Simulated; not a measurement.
# NS+ (triplet): PBE, BLYP, r2SCAN, B97M-V, PBE0, B3LYP, wB97M-V, B2PLYP over vertical gaps between states, def2-QZVPP

Aim: run NS+ (triplet) with these functionals over vertical gaps between states, and hold them against the top wave-function level at the same points.

Program: an electronic-structure code, Gaussian basis. Level of theory: def2-QZVPP, all electrons in the functionals, frozen cores in the correlation of double hybrids and RPA. These are calculated values, not measurements.

Plan: PBE, BLYP, r2SCAN, B97M-V, PBE0, B3LYP, wB97M-V, B2PLYP, at charge 1, triplet; charge 1, singlet; charge 1, quintet.

2 further runs of the same task are left out: 2 set aside as unsound or not needed.

## 1. The geometry

The geometry is a PBE0/def2-TZVP stationary point (not a proven minimum).

2 atoms, charge 1, spin multiplicity 3.

Atoms are counted from 1 here; the program's logs count them from 0.

Bond lengths: N1–S2 1.595 Å.

No dispersion term is added; B97M-V, wB97M-V hold VV10 nonlocal correlation. B3LYP takes the VWN-RPA correlation.

The geometry shown and the zero of energy belong to the point charge 1, triplet. The yardstick, UCCSD(T), and other wave-function levels (R restricted, U unrestricted, valence and pair active spaces) come from earlier runs.

## 2. PBE, charge 1, triplet

in.yaml

```yaml
crystal:
  periodic: [false, false, false]
  atoms:
    - {symbol: N, position_ang: [0.000000, 0.000000, 0.000000]}
    - {symbol: S, position_ang: [0.000000, 0.000000, 1.594600]}
basis:
  gaussian: {orbitals: "def2-QZVPP.json"}
total_charge: 1
magnetization: {spin_polarized: true, initial_magnetization: 2}
hamiltonian: {xc: {name: PBE}}
output: {orbitals: {seedname: orbitals}}
```

Run with:

```sh
$ dft run in.yaml --threads 1 --pin off --events-out ev --progress --plain --max-ram 2393MiB
```

What it wrote:

```text
Functional definition: PBE
  name "PBE"
  cite "Perdew, Burke & Ernzerhof, Phys. Rev. Lett. 77, 3865 (1996) doi:10.1103/PhysRevLett.77.3865"
  parent pbe
  parameter kappa = 0.804
  parameter beta = 0.06672455060314922
  exchange = pbe_x(kappa = kappa, mu = beta*pi^2/3)
  correlation = pbe_c(beta = beta)
495 factors; their error is unknown
mean field evaluation 1: about -12280.3500 eV, gradient 7.6e1 eV
mean field evaluation 2: about -12118.9343 eV, gradient 1.4e2 eV
mean field evaluation 4: about -12305.2122 eV, gradient 1.0e1 eV
mean field evaluation 8: about -12305.6837 eV, gradient 4.3e-2 eV
mean field evaluation 16: about -12305.6793 eV, gradient 5.3e-5 eV
mean field evaluation 32: about -12304.6885 eV, gradient 5.3e0 eV
mean field evaluation 64: about -12305.0737 eV, gradient 1.2e0 eV
mean field evaluation 96: about -12305.6793 eV, gradient 1.7e-1 eV
mean field -12305.67932529 eV, -452.2253741152 hartree, gradient 3.5e-5 eV, S^2 2.007952; 10 other end points of the search recorded, 0 dependent functions left out
reference -12305.67935648 eV, -452.2253752617 hartree; 12, 10 occupied and 115, 117 virtual orbitals, 495 factors
Total energy: -12305.67935648 eV, -452.2253752617 hartree
```

Wall time 13 s (1 thread of Arm Neoverse V1, shared host).

From the report: ⟨S²⟩ of the determinant 2.008 (pure triplet: 2.00).

## 3. PBE, charge 1, singlet

Edit in.yaml of step 2 so:

```diff
@@ -8,3 +8,3 @@
 total_charge: 1
-magnetization: {spin_polarized: true, initial_magnetization: 2}
+magnetization: {spin_polarized: true, initial_magnetization: 0}
 hamiltonian: {xc: {name: PBE}}
```

Same command.

What it wrote:

```text
Functional definition: PBE
  name "PBE"
  cite "Perdew, Burke & Ernzerhof, Phys. Rev. Lett. 77, 3865 (1996) doi:10.1103/PhysRevLett.77.3865"
  parent pbe
  parameter kappa = 0.804
  parameter beta = 0.06672455060314922
  exchange = pbe_x(kappa = kappa, mu = beta*pi^2/3)
  correlation = pbe_c(beta = beta)
495 factors; their error is unknown
mean field evaluation 1: about -12275.9381 eV, gradient 8.8e1 eV
mean field evaluation 2: about -12124.6012 eV, gradient 1.5e2 eV
mean field evaluation 4: about -12308.5952 eV, gradient 8.3e0 eV
mean field evaluation 8: about -12308.7897 eV, gradient 2.6e-1 eV
mean field evaluation 16: about -12308.7862 eV, gradient 5.4e-6 eV
mean field -12308.78622318 eV, -452.3395505070 hartree, gradient 5.4e-6 eV, S^2 0.000000; 1 other end points of the search recorded, 0 dependent functions left out
reference -12308.78625250 eV, -452.3395515845 hartree; 11, 11 occupied and 116, 116 virtual orbitals, 495 factors
Total energy: -12308.78625250 eV, -452.3395515845 hartree
```

Run time: 2.4 s. Hardware: 1 thread of Arm Neoverse V1, shared host.

From the report: ⟨S²⟩ of the determinant 0.000 (pure singlet: 0.00).

From charge 1, triplet: -299.8 kJ/mol.

## 4. PBE, charge 1, quintet

Edit in.yaml of step 3 so:

```diff
@@ -8,3 +8,3 @@
 total_charge: 1
-magnetization: {spin_polarized: true, initial_magnetization: 0}
+magnetization: {spin_polarized: true, initial_magnetization: 4}
 hamiltonian: {xc: {name: PBE}}
```

Same command.

What it wrote:

```text
Functional definition: PBE
  name "PBE"
  cite "Perdew, Burke & Ernzerhof, Phys. Rev. Lett. 77, 3865 (1996) doi:10.1103/PhysRevLett.77.3865"
  parent pbe
  parameter kappa = 0.804
  parameter beta = 0.06672455060314922
  exchange = pbe_x(kappa = kappa, mu = beta*pi^2/3)
  correlation = pbe_c(beta = beta)
495 factors; their error is unknown
mean field evaluation 1: about -12292.0459 eV, gradient 4.8e1 eV
mean field evaluation 2: about -12238.6761 eV, gradient 1.0e2 eV
mean field evaluation 4: about -12300.3339 eV, gradient 2.2e1 eV
mean field evaluation 8: about -12302.8315 eV, gradient 1.3e-1 eV
mean field evaluation 16: about -12302.8271 eV, gradient 7.1e-5 eV
mean field evaluation 32: about -12302.5613 eV, gradient 1.6e-3 eV
mean field evaluation 64: about -12302.8101 eV, gradient 1.3e0 eV
mean field -12302.82710584 eV, -452.1205569840 hartree, gradient 2.9e-6 eV, S^2 6.011185; 5 other end points of the search recorded, 0 dependent functions left out
reference -12302.82713982 eV, -452.1205582326 hartree; 13, 9 occupied and 114, 118 virtual orbitals, 495 factors
Total energy: -12302.82713982 eV, -452.1205582326 hartree
```

Wall time 9 s (1 thread of Arm Neoverse V1, shared host).

From the report: ⟨S²⟩ of the determinant 6.011 (pure quintet: 6.00).

From charge 1, triplet: +275.2 kJ/mol.

## 5. BLYP, charge 1, triplet

Edit in.yaml of step 4 so:

```diff
@@ -8,4 +8,3 @@
 total_charge: 1
-magnetization: {spin_polarized: true, initial_magnetization: 4}
-hamiltonian: {xc: {name: PBE}}
-output: {orbitals: {seedname: orbitals}}
+magnetization: {spin_polarized: true, initial_magnetization: 2}
+hamiltonian: {xc: {name: BLYP}}
```

Launched as before.

What it wrote, shortened:

```text
Functional definition: BLYP
  name "BLYP"
  cite "Becke, Phys. Rev. A 38, 3098 (1988) doi:10.1103/PhysRevA.38.3098"
  cite "Lee, Yang & Parr, Phys. Rev. B 37, 785 (1988) doi:10.1103/PhysRevB.37.785"
[...]
495 factors; their error is unknown
[...]
mean field -12312.06818176 eV, -452.4601602602 hartree, gradient 2.1e-5 eV, S^2 2.007017; 10 other end points of the search recorded, 0 dependent functions left out
reference -12312.06841664 eV, -452.4601688918 hartree; 12, 10 occupied and 115, 117 virtual orbitals, 495 factors
Total energy: -12312.06841664 eV, -452.4601688918 hartree
```

Run time: 14 s. Hardware: 1 thread of Arm Neoverse V1, shared host.

From the report: ⟨S²⟩ of the determinant 2.007 (pure triplet: 2.00).

## 6. BLYP, charge 1, singlet

Edit in.yaml of step 5 so:

```diff
@@ -8,3 +8,3 @@
 total_charge: 1
-magnetization: {spin_polarized: true, initial_magnetization: 2}
+magnetization: {spin_polarized: true, initial_magnetization: 0}
 hamiltonian: {xc: {name: BLYP}}
```

Same command.

What it wrote:

```text
Functional definition: BLYP
  name "BLYP"
  cite "Becke, Phys. Rev. A 38, 3098 (1988) doi:10.1103/PhysRevA.38.3098"
  cite "Lee, Yang & Parr, Phys. Rev. B 37, 785 (1988) doi:10.1103/PhysRevB.37.785"
  parameter beta = 0.0042
  parameter a = 0.04918
  parameter b = 0.132
  parameter c = 0.2533
  parameter d = 0.349
  exchange = b88_x(beta = beta)
  correlation = lyp_c(a = a, b = b, c = c, d = d)
495 factors; their error is unknown
mean field evaluation 1: about -12279.5705 eV, gradient 9.2e1 eV
mean field evaluation 2: about -12122.0229 eV, gradient 1.5e2 eV
mean field evaluation 4: about -12314.9804 eV, gradient 9.1e0 eV
mean field evaluation 8: about -12315.2043 eV, gradient 2.9e-1 eV
mean field evaluation 16: about -12315.2015 eV, gradient 1.1e-5 eV
mean field -12315.20145865 eV, -452.5753060621 hartree, gradient 1.1e-5 eV, S^2 0.000000; 1 other end points of the search recorded, 0 dependent functions left out
reference -12315.20169344 eV, -452.5753146902 hartree; 11, 11 occupied and 116, 116 virtual orbitals, 495 factors
Total energy: -12315.20169344 eV, -452.5753146902 hartree
```

It took 2.6 s on 1 thread of Arm Neoverse V1, shared host.

From the report: ⟨S²⟩ of the determinant 0.000 (pure singlet: 0.00).

From charge 1, triplet: -302.3 kJ/mol.

## 7. BLYP, charge 1, quintet

Edit in.yaml of step 6 so:

```diff
@@ -8,3 +8,3 @@
 total_charge: 1
-magnetization: {spin_polarized: true, initial_magnetization: 0}
+magnetization: {spin_polarized: true, initial_magnetization: 4}
 hamiltonian: {xc: {name: BLYP}}
```

Same command.

What it wrote, shortened:

```text
Functional definition: BLYP
  name "BLYP"
  cite "Becke, Phys. Rev. A 38, 3098 (1988) doi:10.1103/PhysRevA.38.3098"
  cite "Lee, Yang & Parr, Phys. Rev. B 37, 785 (1988) doi:10.1103/PhysRevB.37.785"
[...]
495 factors; their error is unknown
[...]
mean field -12309.08687715 eV, -452.3505993367 hartree, gradient 7.0e-6 eV, S^2 6.008362; 10 other end points of the search recorded, 0 dependent functions left out
reference -12309.08711242 eV, -452.3506079827 hartree; 13, 9 occupied and 114, 118 virtual orbitals, 495 factors
Total energy: -12309.08711242 eV, -452.3506079827 hartree
```

It took 15 s on 1 thread of Arm Neoverse V1, shared host.

From the report: ⟨S²⟩ of the determinant 6.008 (pure quintet: 6.00).

From charge 1, triplet: +287.7 kJ/mol.

## 8. r2SCAN, charge 1, triplet

Edit in.yaml of step 7 so:

```diff
@@ -8,3 +8,3 @@
 total_charge: 1
-magnetization: {spin_polarized: true, initial_magnetization: 4}
-hamiltonian: {xc: {name: BLYP}}
+magnetization: {spin_polarized: true, initial_magnetization: 2}
+hamiltonian: {xc: {name: r2SCAN}}
```

The command is unchanged.

What it wrote, shortened:

```text
Functional definition: r2SCAN
  name "r2SCAN"
  cite "Furness, Kaplan, Ning, Perdew & Sun, J. Phys. Chem. Lett. 11, 8208 (2020) doi:10.1021/acs.jpclett.0c02405"
  cite "Furness, Kaplan, Ning, Perdew & Sun, J. Phys. Chem. Lett. 11, 9248 (2020) doi:10.1021/acs.jpclett.0c03077"
  parent r2scan
[...]
495 factors; their error is unknown
[...]
mean field -12310.33945386 eV, -452.3966306817 hartree, gradient 1.6e-5 eV, S^2 2.014380; 10 other end points of the search recorded, 0 dependent functions left out
reference -12310.33946415 eV, -452.3966310597 hartree; 12, 10 occupied and 115, 117 virtual orbitals, 495 factors
Total energy: -12310.33946415 eV, -452.3966310597 hartree
```

Run time: 27 s. Hardware: 1 thread of Arm Neoverse V1, shared host.

From the report: ⟨S²⟩ of the determinant 2.014 (pure triplet: 2.00).

## 9. r2SCAN, charge 1, singlet

Edit in.yaml of step 8 so:

```diff
@@ -8,3 +8,3 @@
 total_charge: 1
-magnetization: {spin_polarized: true, initial_magnetization: 2}
+magnetization: {spin_polarized: true, initial_magnetization: 0}
 hamiltonian: {xc: {name: r2SCAN}}
```

The command is unchanged.

What it wrote, shortened:

```text
Functional definition: r2SCAN
  name "r2SCAN"
  cite "Furness, Kaplan, Ning, Perdew & Sun, J. Phys. Chem. Lett. 11, 8208 (2020) doi:10.1021/acs.jpclett.0c02405"
  cite "Furness, Kaplan, Ning, Perdew & Sun, J. Phys. Chem. Lett. 11, 9248 (2020) doi:10.1021/acs.jpclett.0c03077"
  parent r2scan
[...]
495 factors; their error is unknown
[...]
mean field -12313.06354037 eV, -452.4967390142 hartree, gradient 2.1e-6 eV, S^2 0.000000; 2 other end points of the search recorded, 0 dependent functions left out
reference -12313.06355021 eV, -452.4967393762 hartree; 11, 11 occupied and 116, 116 virtual orbitals, 495 factors
Total energy: -12313.06355021 eV, -452.4967393762 hartree
```

Run time: 11 s. Hardware: 1 thread of Arm Neoverse V1, shared host.

From the report: ⟨S²⟩ of the determinant 0.000 (pure singlet: 0.00).

From charge 1, triplet: -262.8 kJ/mol.

## 10. r2SCAN, charge 1, quintet

Edit in.yaml of step 9 so:

```diff
@@ -8,3 +8,3 @@
 total_charge: 1
-magnetization: {spin_polarized: true, initial_magnetization: 0}
+magnetization: {spin_polarized: true, initial_magnetization: 4}
 hamiltonian: {xc: {name: r2SCAN}}
```

The command is unchanged.

What it wrote, shortened:

```text
Functional definition: r2SCAN
  name "r2SCAN"
  cite "Furness, Kaplan, Ning, Perdew & Sun, J. Phys. Chem. Lett. 11, 8208 (2020) doi:10.1021/acs.jpclett.0c02405"
  cite "Furness, Kaplan, Ning, Perdew & Sun, J. Phys. Chem. Lett. 11, 9248 (2020) doi:10.1021/acs.jpclett.0c03077"
  parent r2scan
[...]
495 factors; their error is unknown
[...]
mean field -12307.78790215 eV, -452.3028628857 hartree, gradient 3.7e-6 eV, S^2 6.022982; 5 other end points of the search recorded, 0 dependent functions left out
reference -12307.78791307 eV, -452.3028632872 hartree; 13, 9 occupied and 114, 118 virtual orbitals, 495 factors
Total energy: -12307.78791307 eV, -452.3028632872 hartree
```

It took 22 s on 1 thread of Arm Neoverse V1, shared host.

From the report: ⟨S²⟩ of the determinant 6.023 (pure quintet: 6.00).

From charge 1, triplet: +246.2 kJ/mol.

## 11. B97M-V, charge 1, triplet

Edit in.yaml of step 10 so:

```diff
@@ -8,3 +8,3 @@
 total_charge: 1
-magnetization: {spin_polarized: true, initial_magnetization: 4}
-hamiltonian: {xc: {name: r2SCAN}}
+magnetization: {spin_polarized: true, initial_magnetization: 2}
+hamiltonian: {xc: {name: B97M-V}}
```

Launched as before.

What it wrote, shortened:

```text
Functional definition: B97M-V
  name "B97M-V"
  cite "Mardirossian & Head-Gordon, J. Chem. Phys. 142, 074111 (2015) doi:10.1063/1.4907719"
  cite "Becke, J. Chem. Phys. 107, 8554 (1997) doi:10.1063/1.475007"
  cite "Vydrov & Van Voorhis, J. Chem. Phys. 133, 244103 (2010) doi:10.1063/1.3521275"
  # Of w^i u^j: cxij and so on, Table III.
[...]
  gx(w, u) = cx00 + cx01*u + cx02*u^2 + (cx10 + cx11*u)*w
  gss(w, u) = css00 + css02*u^2 + css10*w + (css32*w^3 + css42*w^4)*u^2
  gos(w, u) = cos00 + cos01*u + cos03*u^3 + cos10*w + cos32*w^3*u^2
[...]
      + integral(e_c_pw_mod_opposite_spin*gos(b97_w_opposite, b97_u_opposite)) + vv10(b, c)
495 factors; their error is unknown
[...]
mean field -12308.60091389 eV, -452.3327405162 hartree, gradient 3.2e-5 eV, S^2 2.012364; 10 other end points of the search recorded, 0 dependent functions left out
reference -12308.60095809 eV, -452.3327421404 hartree; 12, 10 occupied and 115, 117 virtual orbitals, 495 factors
Total energy: -12308.60095809 eV, -452.3327421404 hartree
```

Run time: 39 s. Hardware: 1 thread of Arm Neoverse V1, shared host; peak memory 0.25 GiB.

From the report: ⟨S²⟩ of the determinant 2.012 (pure triplet: 2.00).

## 12. B97M-V, charge 1, singlet

Edit in.yaml of step 11 so:

```diff
@@ -8,3 +8,3 @@
 total_charge: 1
-magnetization: {spin_polarized: true, initial_magnetization: 2}
+magnetization: {spin_polarized: true, initial_magnetization: 0}
 hamiltonian: {xc: {name: B97M-V}}
```

The command is unchanged.

What it wrote, shortened:

```text
Functional definition: B97M-V
  name "B97M-V"
  cite "Mardirossian & Head-Gordon, J. Chem. Phys. 142, 074111 (2015) doi:10.1063/1.4907719"
  cite "Becke, J. Chem. Phys. 107, 8554 (1997) doi:10.1063/1.475007"
  cite "Vydrov & Van Voorhis, J. Chem. Phys. 133, 244103 (2010) doi:10.1063/1.3521275"
  # Of w^i u^j: cxij and so on, Table III.
[...]
  gx(w, u) = cx00 + cx01*u + cx02*u^2 + (cx10 + cx11*u)*w
  gss(w, u) = css00 + css02*u^2 + css10*w + (css32*w^3 + css42*w^4)*u^2
  gos(w, u) = cos00 + cos01*u + cos03*u^3 + cos10*w + cos32*w^3*u^2
[...]
      + integral(e_c_pw_mod_opposite_spin*gos(b97_w_opposite, b97_u_opposite)) + vv10(b, c)
495 factors; their error is unknown
[...]
mean field -12311.45513732 eV, -452.4376312925 hartree, gradient 2.5e-5 eV, S^2 0.000000; 2 other end points of the search recorded, 0 dependent functions left out
reference -12311.45517913 eV, -452.4376328289 hartree; 11, 11 occupied and 116, 116 virtual orbitals, 495 factors
Total energy: -12311.45517913 eV, -452.4376328289 hartree
```

It took 18 s on 1 thread of Arm Neoverse V1, shared host.

From the report: ⟨S²⟩ of the determinant 0.000 (pure singlet: 0.00).

From charge 1, triplet: -275.4 kJ/mol.

## 13. B97M-V, charge 1, quintet

Edit in.yaml of step 12 so:

```diff
@@ -8,3 +8,3 @@
 total_charge: 1
-magnetization: {spin_polarized: true, initial_magnetization: 0}
+magnetization: {spin_polarized: true, initial_magnetization: 4}
 hamiltonian: {xc: {name: B97M-V}}
```

The command is unchanged.

What it wrote, shortened:

```text
Functional definition: B97M-V
  name "B97M-V"
  cite "Mardirossian & Head-Gordon, J. Chem. Phys. 142, 074111 (2015) doi:10.1063/1.4907719"
  cite "Becke, J. Chem. Phys. 107, 8554 (1997) doi:10.1063/1.475007"
  cite "Vydrov & Van Voorhis, J. Chem. Phys. 133, 244103 (2010) doi:10.1063/1.3521275"
  # Of w^i u^j: cxij and so on, Table III.
[...]
  gx(w, u) = cx00 + cx01*u + cx02*u^2 + (cx10 + cx11*u)*w
  gss(w, u) = css00 + css02*u^2 + css10*w + (css32*w^3 + css42*w^4)*u^2
  gos(w, u) = cos00 + cos01*u + cos03*u^3 + cos10*w + cos32*w^3*u^2
[...]
      + integral(e_c_pw_mod_opposite_spin*gos(b97_w_opposite, b97_u_opposite)) + vv10(b, c)
495 factors; their error is unknown
[...]
mean field -12306.04661144 eV, -452.2388716326 hartree, gradient 1.0e-5 eV, S^2 6.018807; 4 other end points of the search recorded, 0 dependent functions left out
reference -12306.04665942 eV, -452.2388733956 hartree; 13, 9 occupied and 114, 118 virtual orbitals, 495 factors
Total energy: -12306.04665942 eV, -452.2388733956 hartree
```

It took 27 s on 1 thread of Arm Neoverse V1, shared host; peak memory 0.25 GiB.

From the report: ⟨S²⟩ of the determinant 6.019 (pure quintet: 6.00).

From charge 1, triplet: +246.5 kJ/mol.

## 14. PBE0, charge 1, triplet

Edit in.yaml of step 13 so:

```diff
@@ -8,3 +8,4 @@
 total_charge: 1
-magnetization: {spin_polarized: true, initial_magnetization: 4}
-hamiltonian: {xc: {name: B97M-V}}
+magnetization: {spin_polarized: true, initial_magnetization: 2}
+hamiltonian: {xc: {name: PBE0}}
+output: {orbitals: {seedname: orbitals}}
```

Launched as before.

What it wrote:

```text
Functional definition: PBE0
  name "PBE0"
  cite "Adamo & Barone, J. Chem. Phys. 110, 6158 (1999) doi:10.1063/1.478522"
  cite "Perdew, Burke & Ernzerhof, Phys. Rev. Lett. 77, 3865 (1996) doi:10.1103/PhysRevLett.77.3865"
  parent pbe
  parameter a = 0.25
  parameter kappa = 0.804
  parameter beta = 0.06672455060314922
  exchange = (1 - a)*pbe_x(kappa = kappa, mu = beta*pi^2/3) + a*exact_x
  correlation = pbe_c(beta = beta)
543 factors; their error is unknown
mean field evaluation 1: about -12289.8385 eV, gradient 5.9e1 eV
mean field evaluation 2: about -12212.4784 eV, gradient 1.2e2 eV
mean field evaluation 4: about -12305.1740 eV, gradient 5.9e0 eV
mean field evaluation 8: about -12305.3776 eV, gradient 4.2e-1 eV
mean field evaluation 16: about -12305.4229 eV, gradient 2.1e-3 eV
mean field evaluation 32: about -12306.2652 eV, gradient 3.0e-4 eV
mean field -12306.26517156 eV, -452.2469035687 hartree, gradient 1.0e-5 eV, S^2 2.017355; 5 other end points of the search recorded, 0 dependent functions left out
reference -12306.26519496 eV, -452.2469044287 hartree; 12, 10 occupied and 115, 117 virtual orbitals, 543 factors
Total energy: -12306.26519496 eV, -452.2469044287 hartree
```

Run time: 12 s. Hardware: 1 thread of Arm Neoverse V1, shared host.

From the report: ⟨S²⟩ of the determinant 2.017 (pure triplet: 2.00).

## 15. PBE0, charge 1, singlet

Edit in.yaml of step 14 so:

```diff
@@ -8,3 +8,3 @@
 total_charge: 1
-magnetization: {spin_polarized: true, initial_magnetization: 2}
+magnetization: {spin_polarized: true, initial_magnetization: 0}
 hamiltonian: {xc: {name: PBE0}}
```

The command is unchanged.

What it wrote:

```text
Functional definition: PBE0
  name "PBE0"
  cite "Adamo & Barone, J. Chem. Phys. 110, 6158 (1999) doi:10.1063/1.478522"
  cite "Perdew, Burke & Ernzerhof, Phys. Rev. Lett. 77, 3865 (1996) doi:10.1103/PhysRevLett.77.3865"
  parent pbe
  parameter a = 0.25
  parameter kappa = 0.804
  parameter beta = 0.06672455060314922
  exchange = (1 - a)*pbe_x(kappa = kappa, mu = beta*pi^2/3) + a*exact_x
  correlation = pbe_c(beta = beta)
543 factors; their error is unknown
mean field evaluation 1: about -12287.8281 eV, gradient 7.0e1 eV
mean field evaluation 2: about -12192.3139 eV, gradient 1.3e2 eV
mean field evaluation 4: about -12308.8357 eV, gradient 3.9e0 eV
mean field evaluation 8: about -12308.8699 eV, gradient 3.3e-2 eV
mean field evaluation 16: about -12308.8831 eV, gradient 2.4e-5 eV
mean field evaluation 32: about -12308.8496 eV, gradient 7.6e-1 eV
mean field -12308.88305001 eV, -452.3431088271 hartree, gradient 4.0e-6 eV, S^2 0.000000; 2 other end points of the search recorded, 0 dependent functions left out
reference -12308.88307198 eV, -452.3431096348 hartree; 11, 11 occupied and 116, 116 virtual orbitals, 543 factors
Total energy: -12308.88307198 eV, -452.3431096348 hartree
```

Run time: 7 s. Hardware: 1 thread of Arm Neoverse V1, shared host.

From the report: ⟨S²⟩ of the determinant 0.000 (pure singlet: 0.00).

From charge 1, triplet: -252.6 kJ/mol.

(Continued in part 2 of 2.)
